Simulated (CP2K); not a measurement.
**C6H6 (SMILES C=C1C=CC=C1) at PM6**

What is the vertical ionisation energy of C6H6 at PM6? 

The calculation is run with CP2K 2026.2.

1 further run of the same task is left out (set aside as unsound or not needed).

**Experimental background.**

From NIST CCCBDB, for the gas: dipole moment 0.42 D.

How close the calculation comes is told below.

## Step 1: Starting point

The species is C6H6 (12 atoms), meant as a singlet with charge 0. SMILES: `C=C1C=CC=C1`. Geometry: relaxed at PBE0-D4/def2-TZVP.

Bond lengths: C1–C2 1.336 Å, C2–C3 1.465 Å, C3–C4 1.346 Å, C4–C5 1.466 Å, C2–C6 1.465 Å, C5–C6 1.346 Å, C1–H7 1.084 Å, C1–H8 1.084 Å, C3–H9 1.081 Å, C4–H10 1.082 Å, C5–H11 1.082 Å, C6–H12 1.081 Å. Some angles: C1–C2–C3 126.8°, C1–C2–C6 126.8°, C3–C2–C6 106.3°, C2–C3–C4 107.8°, C3–C4–C5 109.0°, C4–C5–C6 109.0°, C2–C6–C5 107.8°, C2–C1–H7 121.3°, C2–C1–H8 121.3°, C2–C3–H9 124.6°.

## Step 2: A single-point energy at PM6

The input, gas.inp:

```
&GLOBAL
 PROJECT_NAME gas
 RUN_TYPE ENERGY
 PRINT_LEVEL MEDIUM
&END GLOBAL

&FORCE_EVAL
 METHOD QS
 &DFT
  # Quickstep
  &QS
   METHOD PM6
   EPS_DEFAULT 1.0E-10
   &SE
    &COULOMB
     CUTOFF [angstrom] 50
     RC_RANGE [angstrom] 0
    &END COULOMB
    &EXCHANGE
     CUTOFF [angstrom] 50
     RC_RANGE [angstrom] 0
    &END EXCHANGE
   &END SE
  &END QS
  &POISSON
   PERIODIC NONE
   POISSON_SOLVER ANALYTIC
  &END POISSON
  &SCF
   SCF_GUESS ATOMIC
   EPS_SCF 1.0E-07
   MAX_SCF 30
   &OT
    MINIMIZER DIIS
    PRECONDITIONER FULL_ALL
   &END OT
   &OUTER_SCF
    EPS_SCF 1.0E-07
    MAX_SCF 10
   &END OUTER_SCF
  &END SCF
  # extra output
  &PRINT
   &MOMENTS
    PERIODIC F
    REFERENCE COM
    MAX_MOMENT 1
   &END MOMENTS
   &MO_CUBES
    NLUMO 3
    NHOMO -1
    WRITE_CUBE F
   &END MO_CUBES
   &HIRSHFELD OFF
   &END HIRSHFELD
  &END PRINT
 &END DFT
 # structure
 &SUBSYS
  # box in angstrom
  &CELL
   ABC 13.1 14.4 14.1
   PERIODIC NONE
  &END CELL
  &COORD
   C     -0.818100    -1.597600     0.906600
   C     -0.269900    -0.537800     0.305500
   C      0.652900     0.430400     0.902600
   C      0.964800     1.337500    -0.041700
   C      0.261500     0.997400    -1.282700
   C     -0.471600    -0.113400    -1.081700
   H     -1.493400    -2.259800     0.376500
   H     -0.605400    -1.830200     1.944100
   H      1.002400     0.394600     1.924400
   H      1.624900     2.186300     0.076600
   H      0.333200     1.561600    -2.202900
   H     -1.104400    -0.624200    -1.793300
  &END COORD
  &TOPOLOGY
   &CENTER_COORDINATES
   &END CENTER_COORDINATES
  &END TOPOLOGY
 &END SUBSYS
&END FORCE_EVAL
```

Run with:

```console
$ OMP_NUM_THREADS=1 cp2k.psmp -i gas.inp -o gas.out
```

Standard output:

```text
CP2K| version string:                                       CP2K version 2026.2
[...]
 GLOBAL| Method name                                                        CP2K
[...]
 GLOBAL| Run type                                                         ENERGY
[...]
                             - Atoms:                                         12
[...]
                             - Spherical basis functions:                     30
[...]
 Number of electrons:                                                         30
[...]
     1 OT DIIS     0.15E+00    0.0     0.32464882       -21.8864008149 -2.19E+01
[...]
    12 OT DIIS     0.15E+00    0.0     0.00000007       -29.9252392297 -3.96E-12
  *** SCF run converged in    12 steps ***
  Core-core repulsion energy [eV]:                           2447.71520251884158
  Core Hamiltonian energy [eV]:                             -1293.46675687492075
  Two-electron integral energy [eV]:                        -3937.11123464728462
  Electronic energy [eV]:                                   -3262.02237419856328
  Total energy [eV]:                                         -814.30717167972159
  Atomic reference energy [eV]:                               816.71031339846377
  Heat of formation [kcal/mol]:                                55.41776894262611
[...]
 SE_DIPOLE| Moment [Debye]          0.12505288       0.24262110      -0.13722699
 SE_DIPOLE| Derivative [a.u.]       0.00000000       0.00000000       0.00000000
 *** WARNING in qs_scf_post_se.F:140 :: Printing of MO cube files not ***
 *** implemented for Semi-Empirical method.                           ***
 ENERGY| Total FORCE_EVAL ( QS ) energy [hartree]            -29.925239229739610
[...]
```

Run time: 0.6 s. Hardware: 1 thread of Arm Neoverse V1, shared host.

## Step 3: The doublet cation at the same level

The input, run.inp:

```
&GLOBAL
 PROJECT_NAME run
 RUN_TYPE ENERGY
 PRINT_LEVEL MEDIUM
&END

&FORCE_EVAL
 METHOD Quickstep
 &DFT
  CHARGE 1
  MULTIPLICITY 2
  SPIN_POLARIZED T
  # Quickstep
  &QS
   METHOD PM6
   EPS_DEFAULT 1.0E-10
   &SE
    &COULOMB
     CUTOFF [angstrom] 50
     RC_RANGE [angstrom] 0
    &END
    &EXCHANGE
     CUTOFF [angstrom] 50
     RC_RANGE [angstrom] 0
    &END
   &END
  &END
  # cluster boundary conditions
  &POISSON
   PERIODIC NONE
   POISSON_SOLVER ANALYTIC
  &END
  # self-consistent field
  &SCF
   SCF_GUESS ATOMIC
   EPS_SCF 1.0E-07
   MAX_SCF 30
   &OT
    MINIMIZER DIIS
    PRECONDITIONER FULL_ALL
   &END
   &OUTER_SCF
    EPS_SCF 1.0E-07
    MAX_SCF 10
   &END
  &END
  # extra output
  &PRINT
   &MOMENTS
    PERIODIC F
    REFERENCE COM
    MAX_MOMENT 1
   &END
   &MO_CUBES
    NLUMO 3
    NHOMO -1
    WRITE_CUBE F
   &END
   &HIRSHFELD OFF
   &END
  &END
 &END
 &SUBSYS
  # box in angstrom
  &CELL
   ABC 13.1 14.4 14.1
   PERIODIC NONE
  &END
  &COORD
   C     -0.818100    -1.597600     0.906600
   C     -0.269900    -0.537800     0.305500
   C      0.652900     0.430400     0.902600
   C      0.964800     1.337500    -0.041700
   C      0.261500     0.997400    -1.282700
   C     -0.471600    -0.113400    -1.081700
   H     -1.493400    -2.259800     0.376500
   H     -0.605400    -1.830200     1.944100
   H      1.002400     0.394600     1.924400
   H      1.624900     2.186300     0.076600
   H      0.333200     1.561600    -2.202900
   H     -1.104400    -0.624200    -1.793300
  &END
  &TOPOLOGY
   &CENTER_COORDINATES
   &END
  &END
 &END
&END
```

Run with:

```console
$ OMP_NUM_THREADS=1 cp2k.psmp run.inp > run.out
```

Standard output:

```text
CP2K| version string:                                       CP2K version 2026.2
[...]
 GLOBAL| Method name                                                        CP2K
[...]
 GLOBAL| Run type                                                         ENERGY
[...]
                             - Atoms:                                         12
[...]
                             - Spherical basis functions:                     30
[...]
 Number of electrons:                                                         15
[...]
     1 OT DIIS     0.15E+00    0.0     0.16826329       -21.5434439620 -2.15E+01
[...]
     5 OT DIIS     0.15E+00    0.0     0.00000004       -29.6032745138 -1.94E-11
  *** SCF run converged in     5 steps ***
  Core-core repulsion energy [eV]:                           2447.71520251884158
  Core Hamiltonian energy [eV]:                             -1260.49484638317040
  Two-electron integral energy [eV]:                        -3985.53284468136280
  Electronic energy [eV]:                                   -3253.26126872385203
  Total energy [eV]:                                         -805.54606620501045
  Atomic reference energy [eV]:                               816.71031339846377
  Heat of formation [kcal/mol]:                               257.45367680978268
[...]
 SE_DIPOLE| Moment [Debye]          0.18110648       0.35146894      -0.19885698
 SE_DIPOLE| Derivative [a.u.]       0.00000000       0.00000000       0.00000000
 *** WARNING in qs_scf_post_se.F:140 :: Printing of MO cube files not ***
 *** implemented for Semi-Empirical method.                           ***
 ENERGY| Total FORCE_EVAL ( QS ) energy [hartree]            -29.603274513762834
[...]
```

It took 1.4 s on 1 thread of Arm Neoverse V1, shared host.

## Step 4: Results

Level: PM6.

| quantity | value |
| --- | --- |
| singlet C6H6: total energy | -29.92524 Eh |
| singlet C6H6: dipole moment | 0.31 D |
| singlet C6H6: heat of formation | 55.4 kcal/mol |
| doublet cation: total energy | -29.60327 Eh |
| doublet cation: heat of formation | 257.5 kcal/mol |
| vertical ionisation energy (to the doublet cation) | 8.761 eV |

**Reading.** Removing an electron at fixed nuclei costs 8.76 eV (202 kcal/mol). The measured dipole moment is 0.42 D (NIST CCCBDB); the computed value is 0.11 D (27 %) too low.
